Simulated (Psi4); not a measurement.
Psi4 input (wB97X-D/6-311+G**):

```
memory 1500 MB

molecule {
0 2
C    -0.00546700   -0.33997900    0.73796600
N     0.02394900    0.91170200   -0.00302400
C    -0.01251700   -0.34468200   -0.73569500
H    -0.92089600   -0.54042700    1.28685000
H    -0.93314900   -0.54860100   -1.27450500
H     0.90328300   -0.58837300    1.27827700
H     0.89102900   -0.59654700   -1.28307900
symmetry c1
no_reorient
no_com
}

set {
  basis 6-311+G**
  reference uks
  scf_type pk
  dft_radial_points 99
  dft_spherical_points 590
  e_convergence 1e-8
  d_convergence 1e-7
  maxiter 150
}

e = energy('wb97x-d')
print_out(f'\nFINAL {e:.10f} DIPOLE {variable("CURRENT DIPOLE")[0]:.6f} {variable("CURRENT DIPOLE")[1]:.6f} {variable("CURRENT DIPOLE")[2]:.6f}\n')
```

Output:

```
   => Loading Basis Set <=

    Name: 6-311+G**
    Role: ORBITAL
    Keyword: BASIS
    atoms 1, 3 entry C          line   129 file 6-311pgss.gbs
    atoms 2    entry N          line   150 file 6-311pgss.gbs
    atoms 4-7  entry H          line    42 file 6-311pgss.gbs

   => WB97X-D: Empirical Dispersion <=

    Chai and Head-Gordon Dispersion Correction
    Chai, J.-D.; Head-Gordon, M. (2010), J. Chem. Phys., 132: 6615-6620

        s6 =       1.000000

         ---------------------------------------------------------
                                   SCF
               by Justin Turney, Rob Parrish, Andy Simmonett
                          and Daniel G. A. Smith
                              UKS Reference
         ---------------------------------------------------------

  ==> Geometry <==

    Molecular point group: c1
    Full point group: C1

    Geometry (in Angstrom), charge = 0, multiplicity = 2:

       Center              X                  Y                   Z               Mass
    ------------   -----------------  -----------------  -----------------  -----------------
         C           -0.005467000000    -0.339979000000     0.737966000000    12.000000000000
         N            0.023949000000     0.911702000000    -0.003024000000    14.003074004430
         C           -0.012517000000    -0.344682000000    -0.735695000000    12.000000000000
         H           -0.920896000000    -0.540427000000     1.286850000000     1.007825032230
         H           -0.933149000000    -0.548601000000    -1.274505000000     1.007825032230
         H            0.903283000000    -0.588373000000     1.278277000000     1.007825032230
         H            0.891029000000    -0.596547000000    -1.283079000000     1.007825032230

  Running in c1 symmetry.

  Rotational constants: A =      0.88159  B =      0.73298  C =      0.47609 [cm^-1]
  Rotational constants: A =  26429.39462  B =  21974.29460  C =  14272.86246 [MHz]
  Nuclear repulsion =   69.070112439383536

  Charge       = 0
  Multiplicity = 2
  Electrons    = 23
  Nalpha       = 12
  Nbeta        = 11

  ==> Algorithm <==

  SCF Algorithm Type is PK.
  DIIS enabled.
  MOM disabled.
  Fractional occupation disabled.
  Guess Type is SAD.
  Energy threshold   = 1.00e-08
  Density threshold  = 1.00e-07
  Integral threshold = 1.00e-12

  ==> Primary Basis <==

  Basis Set: 6-311+G**
    Blend: 6-311+G**
    Number of shells: 46
    Number of basis functions: 90
    Number of Cartesian functions: 93
    Spherical Harmonics?: true
    Max angular momentum: 2

  ==> DFT Potential <==

   => LibXC <=

    Version 7.1.2
    S. Lehtola, C. Steigemann, M. J. T. Oliveira, and M. A. L. Marques,  SoftwareX 7, 1–5 (2018) (10.1016/j.softx.2017.11.002)

   => Composite Functional: WB97X-D <=

    wB97X-D Hyb-GGA Exchange-Correlation Functional

    J.-D. Chai and M. Head-Gordon,  Phys. Chem. Chem. Phys. 10, 6615–6620 (2008) (10.1039/B810189B)

    Deriv               =              1
    GGA                 =           TRUE
    Meta                =          FALSE

    Exchange Hybrid     =           TRUE
    MP2 Hybrid          =          FALSE

   => Exchange-Correlation Functionals <=

    1.0000   wB97X-D range-separated functional

   => Exact (HF) Exchange <=

    0.7780            HF,LR [omega = 0.2000]
    0.2220               HF

   => LibXC Density Thresholds  <==

    XC_HYB_GGA_XC_WB97X_D:  1.00E-14

   => Molecular Quadrature <=

    Radial Scheme          =       TREUTLER
    Pruning Scheme         =           NONE
    Nuclear Scheme         =       TREUTLER

    Blocking Scheme        =         OCTREE
    BS radius alpha        =              1
    Pruning alpha          =              1
    Radial Points          =             99
    Spherical Points       =            590
    Total Points           =         392395
    Total Blocks           =           2838
    Max Points             =            256
    Max Functions          =             90
    Weights Tolerance      =       1.00E-15

  ==> Integral Setup <==

  Using in-core PK algorithm.
   Calculation information:
      Number of atoms:                   7
      Number of AO shells:              46
      Number of primitives:             81
      Number of atomic orbitals:        93
      Number of basis functions:        90

      Integral cutoff                 1.00e-12
      Number of threads:                 1

  Performing in-core PK
  Using 25159680 doubles for integral storage.
  We computed 583844 shell quartets total.
  Whereas there are 584821 unique shell quartets.

  Computing range-separated integrals for PK
  We computed 583844 wK shell quartets total.
  Whereas there are 584821 wK unique shell quartets.

  ==> DiskJK: Disk-Based J/K Matrices <==

    J tasked:                  Yes
    K tasked:                  Yes
    wK tasked:                 Yes
    Omega:               2.000E-01
    Schwarz Cutoff:          1E-12


  Cached 50.0% of DFT collocation blocks in 0.453 [GiB].

  Minimum eigenvalue in the overlap matrix is 8.4473273924E-05.
  Reciprocal condition number of the overlap matrix is 9.9210986228E-06.
    Using symmetric orthogonalization.

  ==> Pre-Iterations <==

  SCF Guess: Superposition of Atomic Densities via on-the-fly atomic UHF (no occupation information).

   -------------------------
    Irrep   Nso     Nmo
   -------------------------
     A         90      90
   -------------------------
    Total      90      90
   -------------------------

  ==> Iterations <==

                        Total Energy        Delta E     RMS |[F,P]|

   @UKS iter SAD:  -132.70151380657694   -1.32702e+02   0.00000e+00
   @UKS iter   1:  -133.11728684936352   -4.15773e-01   5.64264e-03 ADIIS/DIIS
   @UKS iter   2:  -133.18880714283767   -7.15203e-02   4.19861e-03 ADIIS/DIIS
   @UKS iter   3:  -133.25590530273240   -6.70982e-02   3.82360e-04 ADIIS/DIIS
   @UKS iter   4:  -133.25667552865156   -7.70226e-04   1.96541e-04 ADIIS/DIIS
   @UKS iter   5:  -133.25686397163872   -1.88443e-04   9.07366e-05 DIIS
   @UKS iter   6:  -133.25691002316776   -4.60515e-05   1.67854e-05 DIIS
   @UKS iter   7:  -133.25691517054403   -5.14738e-06   4.40797e-06 DIIS
   @UKS iter   8:  -133.25691551174623   -3.41202e-07   1.38289e-06 DIIS
   @UKS iter   9:  -133.25691554884693   -3.71007e-08   3.08629e-07 DIIS
   @UKS iter  10:  -133.25691555030241   -1.45548e-09   6.88958e-08 DIIS
  Energy and wave function converged.

  ==> Post-Iterations <==

   Electrons on quadrature grid:
      Nalpha   =   12.0000001350 ; deviation = 1.350e-07
      Nbeta    =   11.0000000565 ; deviation = 5.654e-08
      Ntotal   =   23.0000001915 ; deviation = 1.915e-07

   @Spin Contamination Metric:   4.735660194E-03
   @S^2 Expected:                7.500000000E-01
   @S^2 Observed:                7.547356602E-01
   @S   Expected:                5.000000000E-01
   @S   Observed:                5.000000000E-01

    Orbital Energies [Eh]
    ---------------------

    Alpha Occupied:

       1A    -14.468421     2A    -10.319353     3A    -10.319034
       4A     -1.079940     5A     -0.728862     6A     -0.724520
       7A     -0.607422     8A     -0.544173     9A     -0.474949
      10A     -0.446262    11A     -0.373440    12A     -0.355642

    Alpha Virtual:

      13A      0.075054    14A      0.083694    15A      0.090665
      16A      0.090676    17A      0.126747    18A      0.129016
      19A      0.133454    20A      0.177085    21A      0.199352
      22A      0.214502    23A      0.218856    24A      0.243412
      25A      0.263421    26A      0.277739    27A      0.282612
      28A      0.304142    29A      0.314301    30A      0.362893
      31A      0.376649    32A      0.477137    33A      0.479613
      34A      0.596734    35A      0.622229    36A      0.627724
      37A      0.654050    38A      0.680493    39A      0.693802
      40A      0.732526    41A      0.754963    42A      0.832573
      43A      0.867450    44A      0.885021    45A      0.956272
      46A      1.029574    47A      1.151078    48A      1.240141
      49A      1.272669    50A      1.336778    51A      1.445542
      52A      1.513757    53A      1.527841    54A      1.602952
      55A      1.646192    56A      1.673219    57A      1.766407
      58A      1.813659    59A      1.828138    60A      1.911655
      61A      1.945721    62A      2.093096    63A      2.134700
      64A      2.202756    65A      2.301493    66A      2.326115
      67A      2.348147    68A      2.431992    69A      2.513896
      70A      2.632586    71A      2.643151    72A      2.649437
      73A      2.694740    74A      2.705216    75A      2.782851
      76A      2.793536    77A      2.874390    78A      2.986073
      79A      3.104789    80A      3.402273    81A      3.607170
      82A      3.702546    83A      3.911144    84A      3.951985
      85A      4.106194    86A      4.697223    87A      4.834030
      88A     23.987083    89A     24.050840    90A     35.536763

    Beta Occupied:

       1A    -14.451636     2A    -10.320052     3A    -10.319734
       4A     -1.050107     5A     -0.725089     6A     -0.698562
       7A     -0.585609     8A     -0.529806     9A     -0.467363
      10A     -0.429186    11A     -0.360082

    Beta Virtual:

      12A     -0.019191    13A      0.076487    14A      0.084572
      15A      0.092569    16A      0.093727    17A      0.128440
      18A      0.131432    19A      0.134246    20A      0.178807
      21A      0.200112    22A      0.217381    23A      0.224145
      24A      0.262386    25A      0.266519    26A      0.284284
      27A      0.285403    28A      0.305549    29A      0.315901
      30A      0.368695    31A      0.379198    32A      0.481143
      33A      0.486275    34A      0.599058    35A      0.624401
      36A      0.633581    37A      0.654168    38A      0.685463
      39A      0.696299    40A      0.733299    41A      0.755445
      42A      0.834132    43A      0.895046    44A      0.917081
      45A      0.958517    46A      1.035826    47A      1.161290
      48A      1.243068    49A      1.295141    50A      1.338886
      51A      1.454611    52A      1.523117    53A      1.532309
      54A      1.605755    55A      1.654449    56A      1.678614
      57A      1.770106    58A      1.836373    59A      1.841155
      60A      1.911448    61A      1.954429    62A      2.106447
      63A      2.137335    64A      2.219849    65A      2.328917
      66A      2.347966    67A      2.350990    68A      2.453212
      69A      2.522980    70A      2.644988    71A      2.646415
      72A      2.656073    73A      2.708307    74A      2.724699
      75A      2.795471    76A      2.825839    77A      2.876637
      78A      2.989129    79A      3.114815    80A      3.408522
      81A      3.615017    82A      3.708054    83A      3.912891
      84A      4.044994    85A      4.120920    86A      4.719846
      87A      4.843396    88A     23.986220    89A     24.049924
      90A     35.562208

    Final Occupation by Irrep:
              A
    DOCC [    11 ]
    SOCC [     1 ]
    NA   [    12 ]
    NB   [    11 ]

  @UKS Final Energy:  -133.25691555030241

   => Energetics <=

    Nuclear Repulsion Energy =             69.0701124393835357
    One-Electron Energy =                -315.3566097869650093
    Two-Electron Energy =                 126.1870953054411615
    DFT Exchange-Correlation Energy =     -13.1563659450630439
    Empirical Dispersion Energy =          -0.0011475630990589
    VV10 Nonlocal Energy =                  0.0000000000000000
    Total Energy =                       -133.2569155503024092

  UHF NO Occupations:
  HONO-2 :   10  A 1.9992842
  HONO-1 :   11  A 1.9990829
  HONO-0 :   12  A 1.0000000
  LUNO+0 :   13  A 0.0009171
  LUNO+1 :   14  A 0.0007158
  LUNO+2 :   15  A 0.0003793
  LUNO+3 :   16  A 0.0002738

Computation Completed

Properties will be evaluated at   0.000000,   0.000000,   0.000000 [a0]

Properties computed using the SCF density matrix

 Multipole Moments:

 ------------------------------------------------------------------------------------
     Multipole            Electronic (a.u.)      Nuclear  (a.u.)        Total (a.u.)
 ------------------------------------------------------------------------------------

 L = 1.  Multiply by 2.5417464519 to convert [e a0] to [Debye]
 Dipole X            :         -0.0219764            0.0000113           -0.0219651
 Dipole Y            :         -0.8361897           -0.0000000           -0.8361897
 Dipole Z            :          0.0027717            0.0000019            0.0027736
 Magnitude           :                                                    0.8364827

 ------------------------------------------------------------------------------------

FINAL -133.2569155503 DIPOLE -0.021965 -0.836190 0.002774

*** Psi4 exiting successfully. Buy a developer a beer!
```

The geometry given is a B3LYP-D3(BJ)/def2-TZVP minimum.
